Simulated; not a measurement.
# SiH (quartet): one geometry, many settings at distance Si1–H2 = 2.410 Å

Aim: run SiH (quartet) at one geometry under a spread of methods and options, and see what each costs and gives.

The runs use an electronic-structure code, Gaussian basis; the settings change from run to run.

18 further runs of the same task are left out: 1 for a mislabelled method, 11 that didn't finish, 6 set aside as unsound or not needed.

## (1) What is computed

The geometry derives from a PBE0/def2-TZVP stationary point (not a proven minimum). One bond is set to the value named and the two fragments are kept rigid.

2 atoms, charge 0, spin multiplicity 4.

Atoms are counted from 1 here; the program's logs count them from 0.

No contacts short enough for the rule that draws bonds.

## (2) CCSD(T) on UHF/cc-pVTZ

The input, in.yaml:

```yaml
crystal:
  periodic: [false, false, false]
  atoms:
    - {symbol: Si, position_ang: [0.000000, 0.000000, 0.000000]}
    - {symbol: H, position_ang: [0.000000, 0.000000, 2.410000]}
basis:
  gaussian: {orbitals: cc-pVTZ}
magnetization: {spin_polarized: true, initial_magnetization: 3}
correlation: {method: ccsd_t, electrons: all}
accuracy: high
```

Command:

```bash
dft run in.yaml --threads 1 --pin off --events-out ev --progress --plain --max-ram 2393MiB
```

What it wrote, shortened:

```text
Functional definition: HF
  name "HF"
  cite "Fock, Z. Phys. 61, 126 (1930) doi:10.1007/BF01340294"
  parent pbe
[...]
601 factors; integrals over basis functions are off by at most 3.8e-9 eV
[...]
mean field -7873.86759902 eV, -289.3592971647 hartree, gradient 2.0e-8 eV, S^2 3.776922; 7 other end points of the search recorded, 0 dependent functions left out
determinant -7873.86759902 eV, -289.3592971647 hartree, with singles and doubles -7877.47986708 eV, -289.4920455677 hartree
determinant -7873.03246504 eV, -289.3286065572 hartree, with singles and doubles -7876.63057503 eV, -289.4608346603 hartree
reference -7873.86759902 eV, -289.3592971647 hartree; 9, 6 occupied and 39, 42 virtual orbitals, 601 factors
second order -3.06709085 eV of doubles, -0.00000000 eV of singles
cycle   1  -3.58411396 eV  change   -1.8e-1 eV  update   1.5e-2
[...]
cycle  22  -3.59147583 eV  change   7.1e-10 eV  update  5.7e-10
perturbative correction -0.10874955 eV, -0.0039964724 hartree
Total energy: -7877.56782440 eV, -289.4952779396 hartree
```

It took 3.9 s on 1 thread of Arm Neoverse V1, shared host.

From the report: ⟨S²⟩ of the determinant 3.777 (pure quartet: 3.75); correlation -3.7002 eV; T1 0.012; largest double amplitude 0.08.

## (3) BCCD(T) on ROHF/STO-3G

The input, in.yaml:

```yaml
crystal:
  periodic: [false, false, false]
  atoms:
    - {symbol: Si, position_ang: [0.000000, 0.000000, 0.000000]}
    - {symbol: H, position_ang: [0.000000, 0.000000, 2.410000]}
basis:
  gaussian: {orbitals: STO-3G}
magnetization: {spin_polarized: false, initial_magnetization: 3}
correlation: {method: bccd_t, electrons: outside_noble_gas, diis_vectors: 4}
```

The command is unchanged.

What it wrote, shortened:

```text
Functional definition: HF
  name "HF"
  cite "Fock, Z. Phys. 61, 126 (1930) doi:10.1007/BF01340294"
  parent pbe
[...]
102 factors; integrals over basis functions are off by at most 2.0e-5 eV
[...]
mean field -7780.68053409 eV, -285.9347356930 hartree, gradient 8.9e-7 eV, S^2 3.750000; 7 other end points of the search recorded, 0 dependent functions left out
[...]
determinant -7780.68053409 eV, -285.9347356930 hartree, with singles and doubles -7781.08618333 eV, -285.9496430278 hartree
determinant -7780.07338106 eV, -285.9124232308 hartree, with singles and doubles -7780.43665249 eV, -285.9257732098 hartree
5 core orbitals not correlated: weight in the atoms' cores, before any rotation towards them, 1.000 or more for the frozen orbitals, at most 0.000 for the correlated occupied ones
reference -7780.68053409 eV, -285.9347356930 hartree; 4, 1 occupied and 1, 4 virtual orbitals, 102 factors
second order -0.19781424 eV of doubles, -0.00366704 eV of singles
cycle   1  -0.41390522 eV  change   -8.3e-3 eV  update   5.9e-3
[...]
cycle  10  -0.41733766 eV  change   -1.2e-7 eV  update   1.1e-6
perturbative correction 0.00000000 eV, 0.0000000000 hartree
Total energy: -7781.09787175 eV, -285.9500725692 hartree
```

It took 0.18 s on 1 thread of Arm Neoverse V1, shared host.

From the report: correlation -0.4173 eV; largest double amplitude 0.14.

## (4) HF/pcseg-2

The input, in.yaml:

```yaml
crystal:
  periodic: [false, false, false]
  atoms:
    - {symbol: Si, position_ang: [0.000000, 0.000000, 0.000000]}
    - {symbol: H, position_ang: [0.000000, 0.000000, 2.410000]}
basis:
  gaussian: {orbitals: pcseg-2}
magnetization: {spin_polarized: false, initial_magnetization: 3}
hamiltonian: {xc: hf}
output: {orbitals: {seedname: orbitals}}
```

Same command.

What it wrote:

```text
Functional definition: HF
  name "HF"
  cite "Fock, Z. Phys. 61, 126 (1930) doi:10.1007/BF01340294"
  parent pbe
  exchange = exact_x
  correlation = 0
387 factors; their error is unknown
mean field evaluation 1: about -7872.2793 eV, gradient 6.2e0 eV
mean field evaluation 2: about -7873.1926 eV, gradient 2.6e0 eV
mean field evaluation 4: about -7873.3497 eV, gradient 4.0e-1 eV
mean field evaluation 8: about -7873.5372 eV, gradient 1.8e-1 eV
mean field evaluation 16: about -7873.5372 eV, gradient 5.3e-5 eV
mean field evaluation 32: about -7872.5555 eV, gradient 6.7e0 eV
mean field -7873.53724606 eV, -289.3471569174 hartree, gradient 1.0e-5 eV, S^2 3.750000; 2 other end points of the search recorded, 0 dependent functions left out
reference -7873.53724606 eV, -289.3471569174 hartree; 9, 6 occupied and 39, 42 virtual orbitals, 387 factors
Total energy: -7873.53724606 eV, -289.3471569174 hartree
```

Run time: 0.3 s. Hardware: 1 thread of Arm Neoverse V1, shared host.

## (5) BCCD(T) on UHF/def2-SVPD

The input, in.yaml:

```yaml
crystal:
  periodic: [false, false, false]
  atoms:
    - {symbol: Si, position_ang: [0.000000, 0.000000, 0.000000]}
    - {symbol: H, position_ang: [0.000000, 0.000000, 2.410000]}
basis:
  gaussian: {orbitals: def2-SVPD}
magnetization: {spin_polarized: true, initial_magnetization: 3}
correlation: {method: bccd_t, electrons: outside_noble_gas}
scf: {lower_state_search: full}
```

The command is unchanged.

What it wrote, shortened:

```text
Functional definition: HF
  name "HF"
  cite "Fock, Z. Phys. 61, 126 (1930) doi:10.1007/BF01340294"
  parent pbe
[...]
309 factors; integrals over basis functions are off by at most 5.8e-4 eV
[...]
mean field -7871.07113887 eV, -289.2565291500 hartree, gradient 2.2e-6 eV, S^2 3.777301; 11 other end points of the search recorded, 0 dependent functions left out
determinant -7871.07113887 eV, -289.2565291500 hartree, with singles and doubles -7872.97812684 eV, -289.3266096650 hartree
determinant -7870.24033544 eV, -289.2259976870 hartree, with singles and doubles -7872.13144626 eV, -289.2954947277 hartree
5 core orbitals not correlated: weight in the atoms' cores, before any rotation towards them, 1.000 or more for the frozen orbitals, at most 0.000 for the correlated occupied ones
reference -7871.07113887 eV, -289.2565291500 hartree; 4, 1 occupied and 23, 26 virtual orbitals, 309 factors
second order -1.34061840 eV of doubles, -0.00000000 eV of singles
cycle   1  -1.89909911 eV  change   -4.3e-2 eV  update   1.4e-2
[...]
cycle  11  -1.90284560 eV  change    8.2e-7 eV  update   5.8e-6
perturbative correction -0.04832857 eV, -0.0017760422 hartree
Total energy: -7873.02231305 eV, -289.3282334783 hartree
```

Run time: 0.78 s. Hardware: 1 thread of Arm Neoverse V1, shared host.

From the report: ⟨S²⟩ of the determinant 3.777 (pure quartet: 3.75); correlation -1.9512 eV; largest double amplitude 0.09.

## (6) NEVPT2(3,5)/cc-pVDZ

The input, in.yaml:

```yaml
crystal:
  periodic: [false, false, false]
  atoms:
    - {symbol: Si, position_ang: [0.000000, 0.000000, 0.000000]}
    - {symbol: H, position_ang: [0.000000, 0.000000, 2.410000]}
basis:
  gaussian: {orbitals: cc-pVDZ}
magnetization: {spin_polarized: false, initial_magnetization: 3}
correlation: {method: sc_nevpt2, electrons: outside_noble_gas, active_space: {window: {electrons: 3, orbitals: 5}}}
```

The command is unchanged.

What it wrote:

```text
Functional definition: HF
  name "HF"
  cite "Fock, Z. Phys. 61, 126 (1930) doi:10.1007/BF01340294"
  parent pbe
  exchange = exact_x
  correlation = 0
229 factors; integrals over basis functions are off by at most 1.8e-3 eV
mean field evaluation 1: about -7872.6502 eV, gradient 6.0e0 eV
mean field evaluation 2: about -7872.6520 eV, gradient 6.0e0 eV
mean field evaluation 4: about -7873.5352 eV, gradient 9.6e-1 eV
mean field evaluation 8: about -7873.5508 eV, gradient 2.1e-4 eV
mean field evaluation 16: about -7872.7356 eV, gradient 1.5e-3 eV
mean field evaluation 32: about -7872.7356 eV, gradient 1.5e-3 eV
mean field -7873.55084886 eV, -289.3476568113 hartree, gradient 1.9e-6 eV, S^2 3.750000; 7 other end points of the search recorded, 0 dependent functions left out
reference -7873.55084886 eV, -289.3476568113 hartree; 9, 6 occupied and 14, 17 virtual orbitals, 229 factors
state -7873.67111307 eV, -289.3520764394 hartree
state -7873.67111307 eV, -289.3520764394 hartree; corrected -7874.95223850 eV, -289.3991569306 hartree
Total energy: -7874.95223850 eV, -289.3991569306 hartree
```

Wall time 0.57 s (1 thread of Arm Neoverse V1, shared host).

From the report: 3 determinants; active occupations 1.00, 1.00, 1.00, 0.00, 0.00.

## (7) NEVPT2(3,9)/cc-pVDZ

The input, in.yaml:

```yaml
crystal:
  periodic: [false, false, false]
  atoms:
    - {symbol: Si, position_ang: [0.000000, 0.000000, 0.000000]}
    - {symbol: H, position_ang: [0.000000, 0.000000, 2.410000]}
basis:
  gaussian: {orbitals: cc-pVDZ, fitting: {mean_field: def2-universal-jkfit}}
magnetization: {spin_polarized: false, initial_magnetization: 3}
correlation: {method: sc_nevpt2, electrons: valence, active_space: {window: {electrons: 3, orbitals: 9}}}
output: {forces: true}
```

Launched as before.

What it wrote, shortened:

```text
Functional definition: HF
  name "HF"
  cite "Fock, Z. Phys. 61, 126 (1930) doi:10.1007/BF01340294"
  parent pbe
[...]
146 factors; integrals over basis functions are off by at most 5.8e-1 eV
[...]
mean field -7873.55054258 eV, -289.3476455555 hartree, gradient 2.0e-6 eV, S^2 3.750000; 7 other end points of the search recorded, 0 dependent functions left out
reference -7873.55054258 eV, -289.3476455555 hartree; 9, 6 occupied and 14, 17 virtual orbitals, 146 factors
state -7873.73156970 eV, -289.3542981796 hartree
state -7873.73156970 eV, -289.3542981796 hartree; corrected -7874.89789503 eV, -289.3971598448 hartree
WARN: 1 active orbitals are nearly empty or full. The corrections depend on them more than the energy does, and are more stable in an active space without them
[...]
Total energy: -7874.89789503 eV, -289.3971598448 hartree
Atom 0 at     0.000000     0.000000     0.000000 Å, force     0.000000     0.000000     0.393040 eV/Å
Atom 1 at     0.000000     0.000000     2.410000 Å, force    -0.000000    -0.000000    -0.393040 eV/Å
Dipole moment:    -0.000000     0.000000     0.068928 e Å
```

Run time: 1.4 s. Hardware: 1 thread of Arm Neoverse V1, shared host.

From the report: 44 determinants; active occupations 1.00, 0.99, 0.99, 0.00, 0.00, 0.00, 0.00, 0.00, 0.00. The report marks this result as in doubt.

## (8) BCCD(T)/6-31++G**

The input, in.yaml:

```yaml
crystal:
  periodic: [false, false, false]
  atoms:
    - {symbol: Si, position_ang: [0.000000, 0.000000, 0.000000]}
    - {symbol: H, position_ang: [0.000000, 0.000000, 2.410000]}
basis:
  gaussian: {orbitals: "6-31++G**"}
magnetization: {spin_polarized: false, initial_magnetization: 3}
hamiltonian: {xc: {name: PBE}}
correlation: {method: bccd_t, electrons: outside_noble_gas}
output: {forces: true}
```

The command is unchanged.

What it wrote, shortened:

```text
Functional definition: PBE
  name "PBE"
  cite "Perdew, Burke & Ernzerhof, Phys. Rev. Lett. 77, 3865 (1996) doi:10.1103/PhysRevLett.77.3865"
  parent pbe
[...]
244 factors; integrals over basis functions are off by at most 4.4e-4 eV
[...]
mean field -7883.45865285 eV, -289.7117618921 hartree, gradient 1.6e-6 eV, S^2 3.750000; 7 other end points of the search recorded, 0 dependent functions left out
[...]
5 core orbitals not correlated: weight in the atoms' cores, before any rotation towards them, 1.000 or more for the frozen orbitals, at most 0.000 for the correlated occupied ones
reference -7872.80190821 eV, -289.3201337499 hartree; 4, 1 occupied and 20, 23 virtual orbitals, 244 factors
second order -1.25248940 eV of doubles, -0.17455227 eV of singles
cycle   1  -1.74497389 eV  change   -3.2e-1 eV  update   5.3e-2
[...]
cycle  14  -1.88608693 eV  change   -5.9e-7 eV  update   5.2e-7
perturbative correction -0.03049287 eV, -0.0011205923 hartree
[...]
Total energy: -7874.71848801 eV, -289.3905667583 hartree
Atom 0 at     0.000000     0.000000     0.000000 Å, force    -0.000000    -0.000000     0.437485 eV/Å
Atom 1 at     0.000000     0.000000     2.410000 Å, force     0.000000     0.000000    -0.437485 eV/Å
Dipole moment:     0.000000    -0.000000     0.046005 e Å
```

It took 2.4 s on 1 thread of Arm Neoverse V1, shared host.

From the report: correlation -1.9166 eV; largest double amplitude 0.08.

## (9) CCSD/cc-pVTZ

The input, in.yaml:

```yaml
crystal:
  periodic: [false, false, false]
  atoms:
    - {symbol: Si, position_ang: [0.000000, 0.000000, 0.000000]}
    - {symbol: H, position_ang: [0.000000, 0.000000, 2.410000]}
basis:
  gaussian: {orbitals: cc-pVTZ}
magnetization: {spin_polarized: false, initial_magnetization: 3}
hamiltonian: {xc: {name: B3LYP}}
correlation: {method: ccsd, electrons: outside_noble_gas}
scf: {lower_state_search: light}
```

Launched as before.

What it wrote, shortened:

```text
Functional definition: B3LYP
  name "B3LYP"
  cite "Stephens, Devlin, Chabalowski & Frisch, J. Phys. Chem. 98, 11623 (1994) doi:10.1021/j100096a001"
  cite "Becke, Phys. Rev. A 38, 3098 (1988) doi:10.1103/PhysRevA.38.3098"
  cite "Lee, Yang & Parr, Phys. Rev. B 37, 785 (1988) doi:10.1103/PhysRevB.37.785"
  cite "Vosko, Wilk & Nusair, Can. J. Phys. 58, 1200 (1980) doi:10.1139/p80-159"
[...]
276 factors; integrals over basis functions are off by at most 1.1e-3 eV
[...]
mean field -7888.74837461 eV, -289.9061555813 hartree, gradient 5.4e-6 eV, S^2 3.750000; 2 other end points of the search recorded, 0 dependent functions left out
[...]
5 core orbitals not correlated: weight in the atoms' cores, before any rotation towards them, 1.000 or more for the frozen orbitals, at most 0.000 for the correlated occupied ones
reference -7873.52605745 eV, -289.3467457435 hartree; 4, 1 occupied and 39, 42 virtual orbitals, 276 factors
second order -1.75760337 eV of doubles, -0.17263188 eV of singles
cycle   1  -2.25762309 eV  change   -3.3e-1 eV  update   5.3e-2
[...]
cycle  13  -2.40196812 eV  change    2.9e-6 eV  update   2.6e-6
Total energy: -7875.92802556 eV, -289.4350164438 hartree
```

It took 1.3 s on 1 thread of Arm Neoverse V1, shared host.

From the report: correlation -2.4020 eV; T1 0.026; largest double amplitude 0.09. The orbitals are Kohn-Sham ones, so correlation energy and T1 don't compare with those on Hartree-Fock orbitals.

## (10) CCSDT/cc-pVTZ

The input, in.yaml:

```yaml
crystal:
  periodic: [false, false, false]
  atoms:
    - {symbol: Si, position_ang: [0.000000, 0.000000, 0.000000]}
    - {symbol: H, position_ang: [0.000000, 0.000000, 2.410000]}
basis:
  gaussian: {orbitals: cc-pVTZ}
magnetization: {spin_polarized: false, initial_magnetization: 3}
hamiltonian: {xc: {name: PBE0}}
correlation: {method: ccsdt, electrons: outside_noble_gas}
```

The command is unchanged.

What it wrote, shortened:

```text
Functional definition: PBE0
  name "PBE0"
  cite "Adamo & Barone, J. Chem. Phys. 110, 6158 (1999) doi:10.1063/1.478522"
  cite "Perdew, Burke & Ernzerhof, Phys. Rev. Lett. 77, 3865 (1996) doi:10.1103/PhysRevLett.77.3865"
  parent pbe
[...]
504 factors; integrals over basis functions are off by at most 1.7e-7 eV
[...]
mean field -7884.86383309 eV, -289.7634013135 hartree, gradient 7.4e-6 eV, S^2 3.750000; 2 other end points of the search recorded, 0 dependent functions left out
[...]
5 core orbitals not correlated: weight in the atoms' cores, before any rotation towards them, 1.000 or more for the frozen orbitals, at most 0.000 for the correlated occupied ones
reference -7873.58746502 eV, -289.3490024301 hartree; 4, 1 occupied and 39, 42 virtual orbitals, 504 factors
second order -1.74862435 eV of doubles, -0.13805471 eV of singles
cycle   1  -2.21731832 eV  change   -3.3e-1 eV  update   5.9e-2
[...]
cycle  16  -2.47159270 eV  change   -1.3e-7 eV  update   5.1e-7
Total energy: -7876.05905772 eV, -289.4398317866 hartree
```

Wall time 4.1 s (1 thread of Arm Neoverse V1, shared host).

From the report: correlation -2.4716 eV; T1 0.027; largest double amplitude 0.10. The orbitals are Kohn-Sham ones, so correlation energy and T1 don't compare with those on Hartree-Fock orbitals.

## (11) All runs side by side

Where basis and cores are those of an earlier FCI/cc-pVTZ run (-7876.1084 eV), and the state is the same kind, the miss against it is given. † marks a result that the program doubts.

```
                              level         correlated  functions  energy (eV)  from FCI (meV)    time
             CCSD(T) on UHF/cc-pVTZ                all         48   -7877.5678                   3.9 s
             BCCD(T) on ROHF/STO-3G  outside noble gas         10   -7781.0979                  0.18 s
                         HF/pcseg-2                            48   -7873.5372                   0.3 s
           BCCD(T) on UHF/def2-SVPD  outside noble gas         32   -7873.0223                  0.78 s
                NEVPT2(3,5)/cc-pVDZ  outside noble gas         23   -7874.9522                  0.57 s
              NEVPT2(3,9)/cc-pVDZ †            valence         23   -7874.8979                   1.4 s
BCCD(T)/6-31++G** (on PBE orbitals)  outside noble gas         29   -7874.7185                   2.4 s
   CCSD/cc-pVTZ (on B3LYP orbitals)  outside noble gas         48   -7875.9280           180.4   1.3 s
   CCSDT/cc-pVTZ (on PBE0 orbitals)  outside noble gas         48   -7876.0591            49.4   4.1 s
```

## (12) Outcome

| quantity | value |
| --- | --- |
| runs | 9 |
| quickest | BCCD(T) on ROHF/STO-3G, 0.18 s |
| slowest | CCSDT/cc-pVTZ (on PBE0 orbitals), 4.1 s |

In words: Total energies in different bases, with other cores or another treatment of relativity can't be set against each other. CCSDT/cc-pVTZ (on PBE0 orbitals) took 23 times as long as BCCD(T) on ROHF/STO-3G; the jobs differ in more than the method. Among the correlated runs with a miss given, it spans +49 to +180 meV. Cores frozen from Kohn-Sham orbitals shift the total energy.
